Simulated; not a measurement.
With PBE (plane waves, PAW), Pd in the fcc (Cu type) structure (Fm-3m) relaxes to a = 3.942 Å. Pd has 12 nearest neighbours from 2.79 Å (cuboctahedral).

Electronic character: metallic (no gap).

Measured, for comparison: a (Å) 3.876 [static lattice; 0 K; as given in Daniel Mejia-Rodriguez, S. B. Trickey, Physical review. B. (2018), arXiv:1807.09216] against 3.942. The calculation is for a static lattice.

The cell was relaxed with PBE under the symmetry of its start. No spin polarisation was allowed. Spin–orbit coupling is left out wherever it is not named.

Potentials: the later of the program's two PAW sets.
